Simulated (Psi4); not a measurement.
# B3LYP/6-31G(d) (spherical functions) run of SCl2O2 (sulfuryl chloride), part 2 of 2

Psi4 1.11. The steps go on from the part before.

**3. The distorted shape: energy and gradient at B3LYP/6-31G(d) (spherical functions)**

The input, input.in:

```
memory 1600 MB

molecule {
  0 1
  O
  S 1 1.415472
  O 2 1.415621 1 122.97473
  Cl 2 4.4282 1 107.78315 3 126.18163
  Cl 2 2.012832 1 107.78165 3 -126.17352
  units angstrom
  symmetry c1
  no_reorient
  no_com
}

set globals {
  basis 6-31G*
  puream true
  e_convergence 1e-09
  d_convergence 1e-08
  scf_type pk
  dft_radial_points 99
  dft_spherical_points 590
}

E, wfn = gradient('b3lyp', return_wfn=True)
oeprop(wfn, 'MULLIKEN_CHARGES', 'WIBERG_LOWDIN_INDICES', 'LOWDIN_CHARGES')
```

Command:

```bash
psi4 -i input.in -o input.out -n 1
```

input.out:

```text
Psi4 1.11 release

gradient() will perform analytic gradient computation.

   => Loading Basis Set <=

    Name: 6-31G*
    Role: ORBITAL
    Keyword: BASIS

         ---------------------------------------------------------
                                   SCF
                              RKS Reference
                        1 Threads,   1525 MiB Core
         ---------------------------------------------------------

  ==> Geometry <==

    Molecular point group: c1
    Full point group: C1

    Geometry (in Angstrom), charge = 0, multiplicity = 1:

       Center              X                  Y                   Z               Mass
    ------------   -----------------  -----------------  -----------------  -----------------
         O           -0.484770180697    -0.803671186476    -1.852157355168    15.994914619570
         S           -0.484770180697    -0.803671186476    -0.436685355168    31.972071174400
         O           -0.484770180697    -1.991250785608     0.333793399483    15.994914619570
         CL           2.918670904551     1.685595813442     0.915754596314    34.968852682000
         CL          -2.031972610410     0.327612092660     0.178014119424    34.968852682000

  Running in c1 symmetry.

  Rotational constants: A =      0.10264  B =      0.02662  C =      0.02413 [cm^-1]
  Rotational constants: A =   3077.14038  B =    798.06946  C =    723.52006 [MHz]
  Nuclear repulsion =  322.906368784301378

  Charge       = 0
  Multiplicity = 1
  Electrons    = 66
  Nalpha       = 33
  Nbeta        = 33

  ==> Algorithm <==

  SCF Algorithm Type is PK.
  DIIS enabled.
  MOM disabled.
  Fractional occupation disabled.
  Guess Type is SAD.
  Energy threshold   = 1.00e-09
  Density threshold  = 1.00e-08
  Integral threshold = 1.00e-12

  ==> Primary Basis <==

  Basis Set: 6-31G*
    Blend: 6-31G*
    Number of shells: 36
    Number of basis functions: 82
    Number of Cartesian functions: 87
    Spherical Harmonics?: true
    Max angular momentum: 2

  ==> DFT Potential <==

   => LibXC <=

    Version 7.1.2

   => Composite Functional: B3LYP <=

    B3LYP Hyb-GGA Exchange-Correlation Functional

    Deriv               =              1
    GGA                 =           TRUE
    Meta                =          FALSE

    Exchange Hybrid     =           TRUE
    MP2 Hybrid          =          FALSE

   => Exchange Functionals <=

    0.0800   Slater exchange
    0.7200         Becke 88

   => Exact (HF) Exchange <=

    0.2000               HF

   => Correlation Functionals <=

    0.1900   Vosko, Wilk & Nusair (VWN5_RPA)
    0.8100   Lee, Yang & Parr

   => LibXC Density Thresholds  <==

    XC_HYB_GGA_XC_B3LYP:  1.00E-15

   => Molecular Quadrature <=

    Radial Scheme          =       TREUTLER
    Pruning Scheme         =           NONE
    Nuclear Scheme         =       TREUTLER

    Blocking Scheme        =         OCTREE
    BS radius alpha        =              1
    Pruning alpha          =              1
    Radial Points          =             99
    Spherical Points       =            590
    Total Points           =         272327
    Total Blocks           =           2071
    Max Points             =            256
    Max Functions          =             73
    Weights Tolerance      =       1.00E-15

  ==> Integral Setup <==

  Using in-core PK algorithm.
   Calculation information:
      Number of atoms:                   5
      Number of AO shells:              36
      Number of primitives:            111
      Number of atomic orbitals:        87
      Number of basis functions:        82

      Integral cutoff                 1.00e-12
      Number of threads:                 1

  Performing in-core PK
  Using 11583812 doubles for integral storage.
  We computed 143983 shell quartets total.
  Whereas there are 222111 unique shell quartets.

  ==> DiskJK: Disk-Based J/K Matrices <==

    J tasked:                  Yes
    K tasked:                  Yes
    wK tasked:                  No
    Memory [MiB]:              718
    Schwarz Cutoff:          1E-12

  Cached 100.0% of DFT collocation blocks in 0.416 [GiB].

  Minimum eigenvalue in the overlap matrix is 1.4932357491E-02.
  Reciprocal condition number of the overlap matrix is 4.0221989094E-03.
    Using symmetric orthogonalization.

  ==> Pre-Iterations <==

  SCF Guess: Superposition of Atomic Densities via on-the-fly atomic UHF (no occupation information).

   -------------------------
    Irrep   Nso     Nmo
   -------------------------
     A         82      82
   -------------------------
    Total      82      82
   -------------------------

  ==> Iterations <==

                        Total Energy        Delta E     RMS |[F,P]|

   @RKS iter SAD: -1469.00229271029161   -1.46900e+03   0.00000e+00
   @RKS iter   1: -1468.31777594574964    6.84517e-01   1.09181e-02 DIIS/ADIIS
   @RKS iter   2: -1458.70046148380607    9.61731e+00   2.82125e-02 DIIS/ADIIS
   @RKS iter   3: -1468.14409009417818   -9.44363e+00   1.34119e-02 DIIS/ADIIS
   @RKS iter   4: -1468.24827167192893   -1.04182e-01   7.44876e-03 DIIS/ADIIS
   @RKS iter   5: -1468.64280918897452   -3.94538e-01   3.48706e-03 DIIS/ADIIS
   @RKS iter   6: -1468.36065384376934    2.82155e-01   5.28971e-03 DIIS/ADIIS
   @RKS iter   7: -1468.66525709942539   -3.04603e-01   3.19716e-03 DIIS/ADIIS
   @RKS iter   8: -1468.67333418634826   -8.07709e-03   3.16014e-03 DIIS/ADIIS
   @RKS iter   9: -1468.65840782001646    1.49264e-02   3.24569e-03 DIIS/ADIIS
[... 72 lines of further cycles ...]
   @RKS iter  82: -1468.81019154279761    1.66176e-05   5.84671e-05 DIIS
   @RKS iter  83: -1468.81021369214636   -2.21493e-05   2.07321e-05 DIIS
   @RKS iter  84: -1468.81021701438931   -3.32224e-06   2.87509e-06 DIIS
   @RKS iter  85: -1468.81021707384321   -5.94539e-08   1.29936e-06 DIIS
   @RKS iter  86: -1468.81021708736989   -1.35267e-08   2.62255e-07 DIIS
   @RKS iter  87: -1468.81021708852427   -1.15438e-09   3.16414e-08 DIIS
   @RKS iter  88: -1468.81021708850790    1.63709e-11   1.78086e-07 DIIS
   @RKS iter  89: -1468.81021708871867   -2.10775e-10   9.42243e-08 DIIS
   @RKS iter  90: -1468.81021708879166   -7.29869e-11   1.53986e-08 DIIS
   @RKS iter  91: -1468.81021708879689   -5.22959e-12   6.17417e-09 DIIS
  Energy and wave function converged.

  ==> Post-Iterations <==

   Electrons on quadrature grid:
      Ntotal   =   66.0000000479 ; deviation = 4.790e-08

    Orbital Energies [Eh]
    ---------------------

    Doubly Occupied:

       1A   -101.613024     2A   -101.520015     3A    -89.161663
       4A    -19.259462     5A    -19.259445     6A     -9.548819
       7A     -9.447515     8A     -8.212038     9A     -7.312670
      10A     -7.301552    11A     -7.300633    12A     -7.212451
      13A     -7.200565    14A     -7.200558    15A     -6.175367
      16A     -6.174473    17A     -6.172406    18A     -1.230681
      19A     -1.129195    20A     -0.938689    21A     -0.766963
      22A     -0.696271    23A     -0.586006    24A     -0.566955
      25A     -0.551345    26A     -0.448303    27A     -0.441592
      28A     -0.423216    29A     -0.406858    30A     -0.384933
      31A     -0.298896    32A     -0.296420    33A     -0.296348

    Virtual:

      34A     -0.267225    35A     -0.087234    36A      0.010754
      37A      0.051247    38A      0.202983    39A      0.250144
      40A      0.285650    41A      0.345106    42A      0.361717
      43A      0.382946    44A      0.405189    45A      0.413059
      46A      0.453607    47A      0.468213    48A      0.468381
      49A      0.491594    50A      0.547236    51A      0.572781
      52A      0.614547    53A      0.734969    54A      0.751314
      55A      0.780186    56A      0.780246    57A      0.838253
      58A      0.841182    59A      0.873587    60A      0.878766
      61A      0.878815    62A      0.896383    63A      0.896384
      64A      0.897388    65A      0.939860    66A      0.945797
      67A      0.998255    68A      1.027277    69A      1.143770
      70A      1.182227    71A      1.428484    72A      1.523284
      73A      1.687983    74A      1.699470    75A      1.710815
      76A      1.729874    77A      1.852711    78A      1.955323
      79A      2.026497    80A      2.199198    81A      2.661539
      82A      2.758512

    Final Occupation by Irrep:
              A
    DOCC [    33 ]
    NA   [    33 ]
    NB   [    33 ]

  @RKS Final Energy: -1468.81021708879689

   => Energetics <=

    Nuclear Repulsion Energy =            322.9063687843013781
    One-Electron Energy =               -2667.3322262409478753
    Two-Electron Energy =                 955.7231916485359307
    DFT Exchange-Correlation Energy =     -80.1075512806863372
    Empirical Dispersion Energy =           0.0000000000000000
    VV10 Nonlocal Energy =                  0.0000000000000000
    Total Energy =                      -1468.8102170887968896

Computation Completed

Properties will be evaluated at   0.000000,   0.000000,   0.000000 [a0]

Properties computed using the SCF density matrix

 Multipole Moments:

 ------------------------------------------------------------------------------------
     Multipole            Electronic (a.u.)      Nuclear  (a.u.)        Total (a.u.)
 ------------------------------------------------------------------------------------

 L = 1.  Multiply by 2.5417464519 to convert [e a0] to [Debye]
 Dipole X            :         -0.7093229           -0.8291642           -1.5384871
 Dipole Y            :          1.3319547           -1.8775948           -0.5456400
 Dipole Z            :          0.7233907           -1.0200915           -0.2967008
 Magnitude           :                                                    1.6591253

 ------------------------------------------------------------------------------------

	total time  =         24 seconds =       0.40 minutes

         ------------------------------------------------------------
                                   SCF GRAD
         ------------------------------------------------------------

  ==> Geometry <==

    Molecular point group: c1
    Full point group: C1

    Geometry (in Angstrom), charge = 0, multiplicity = 1:

       Center              X                  Y                   Z               Mass
    ------------   -----------------  -----------------  -----------------  -----------------
         O           -0.484770180697    -0.803671186476    -1.852157355168    15.994914619570
         S           -0.484770180697    -0.803671186476    -0.436685355168    31.972071174400
         O           -0.484770180697    -1.991250785608     0.333793399483    15.994914619570
         CL           2.918670904551     1.685595813442     0.915754596314    34.968852682000
         CL          -2.031972610410     0.327612092660     0.178014119424    34.968852682000

  Nuclear repulsion =  322.906368784301378

  ==> Basis Set <==

  Basis Set: 6-31G*
    Blend: 6-31G*
    Number of shells: 36
    Number of basis functions: 82
    Number of Cartesian functions: 87
    Spherical Harmonics?: true
    Max angular momentum: 2

  ==> DirectJKGrad: Integral-Direct SCF Gradients <==

    Gradient:                    1
    J tasked:                  Yes
    K tasked:                  Yes
    wK tasked:                  No
    Integrals threads:           1
    Schwarz Cutoff:          1E-12

  ==> DFT Potential <==

   => LibXC <=

    Version 7.1.2

   => Composite Functional: B3LYP <=

    B3LYP Hyb-GGA Exchange-Correlation Functional

    Deriv               =              1
    GGA                 =           TRUE
    Meta                =          FALSE

    Exchange Hybrid     =           TRUE
    MP2 Hybrid          =          FALSE

   => Exchange Functionals <=

    0.0800   Slater exchange
    0.7200         Becke 88

   => Exact (HF) Exchange <=

    0.2000               HF

   => Correlation Functionals <=

    0.1900   Vosko, Wilk & Nusair (VWN5_RPA)
    0.8100   Lee, Yang & Parr

   => LibXC Density Thresholds  <==

    XC_HYB_GGA_XC_B3LYP:  1.00E-15

   => Molecular Quadrature <=

    Radial Scheme          =       TREUTLER
    Pruning Scheme         =           NONE
    Nuclear Scheme         =       TREUTLER

    Blocking Scheme        =         OCTREE
    BS radius alpha        =              1
    Pruning alpha          =              1
    Radial Points          =             99
    Spherical Points       =            590
    Total Points           =         272327
    Total Blocks           =           2071
    Max Points             =            256
    Max Functions          =             73
    Weights Tolerance      =       1.00E-15

  -Total Gradient:
     Atom            X                  Y                   Z
    ------   -----------------  -----------------  -----------------
       1       -0.006880069554    -0.002937764320     0.065030960207
       2       -0.013079166226    -0.034325975817    -0.018877397397
       3       -0.006884167202     0.052770964284    -0.037732845788
       4        0.006589386934     0.004742416814     0.002576752280
       5        0.020230336767    -0.020230656191    -0.010987205894

	total time  =          2 seconds =       0.03 minutes

Properties will be evaluated at   0.000000,   0.000000,   0.000000 [a0]
OEProp: No title given, name of density matrix used for the following properties is 'SCF density'
  Mulliken Charges: (a.u.)
   Center  Symbol    Alpha    Beta     Spin     Total
       1     O     4.17703  4.17703  0.00000 -0.35406
       2     S     7.51613  7.51613  0.00000  0.96773
       3     O     4.17708  4.17708  0.00000 -0.35416
       4    CL     8.61510  8.61510  0.00000 -0.23019
       5    CL     8.51466  8.51466  0.00000 -0.02932

   Total alpha = 33.00000, Total beta = 33.00000, Total charge = -0.00000

  Lowdin Charges: (a.u.)
   Center  Symbol    Alpha    Beta     Spin     Total
       1     O     4.20381  4.20381  0.00000 -0.40763
       2     S     7.47121  7.47121  0.00000  1.05759
       3     O     4.20384  4.20384  0.00000 -0.40767
       4    CL     8.61733  8.61733  0.00000 -0.23465
       5    CL     8.50382  8.50382  0.00000 -0.00763

  Total alpha = 33.00000, Total beta = 33.00000, Total charge =  0.00000

  Wiberg Bond Indices using Orthogonal Lowdin Orbitals:

  Irrep: 1 Size: 5 x 5

                 1                   2                   3                   4                   5

    1     0.00000000000000     1.99340979441638     0.21532238467915     0.19179745266935     0.13951527663296
    2     1.99340979441638     0.00000000000000     1.99313539489128     0.36972866930801     1.05638396069206
    3     0.21532238467915     1.99313539489128     0.00000000000000     0.19187308422790     0.13951925800477
    4     0.19179745266935     0.36972866930801     0.19187308422790     0.00000000000000     0.19207808021414
    5     0.13951527663296     1.05638396069206     0.13951925800477     0.19207808021414     0.00000000000000

  Atomic Valences:

 #  #
 Irrep: 1
      1:    2.540044908397838
      2:    5.412657819307725
      3:    2.539850121803111
      4:    0.945477286419396
      5:    1.527496575543929

    Psi4 run time: 0:00:26.46
```

Wall time 27 s (1 thread of AMD EPYC 9R45 (Zen 5), shared host); peak memory 0.73 GiB.

**4. What came out**

The summary covers parts 1 to 2.

At B3LYP/6-31G* (spherical functions):

| quantity | value |
| --- | --- |
| first shape: total energy | -1468.92389 Eh |
| first shape: dipole moment | 1.48 D |
| first shape: HOMO energy | -9.52 eV |
| first shape: LUMO energy | -3.32 eV |
| first shape: HOMO–LUMO gap | 6.20 eV |
| distorted shape: total energy | -1468.81022 Eh |
| distorted shape: dipole moment | 4.22 D |
| distorted shape: HOMO energy | -8.06 eV |
| distorted shape: LUMO energy | -7.27 eV |
| distorted shape: HOMO–LUMO gap | 0.79 eV |
| distorted shape: largest force on an atom | 3.366 eV/Å |
| energy change with the S2–Cl4 bond stretched from 2.013 to 4.428 Å | 3.093 eV |

In words: One bond (distorted shape) is far stretched, which a spin-restricted single reference describes badly; a broken-symmetry solution may lie lower. With the S2–Cl4 bond stretched from 2.013 to 4.428 Å the energy rises by 3.09 eV (71 kcal/mol). The first shape isn't relaxed at this level, so the change isn't measured from a minimum. A restricted reference can't describe the breaking bond well at this length. The measured dipole moment is 1.81 D (NIST CCCBDB); the computed value is 0.33 D (18 %) too low. Mulliken charges (distorted shape) run from -0.35 on O3 to +0.97 on S2; they depend strongly on the basis.
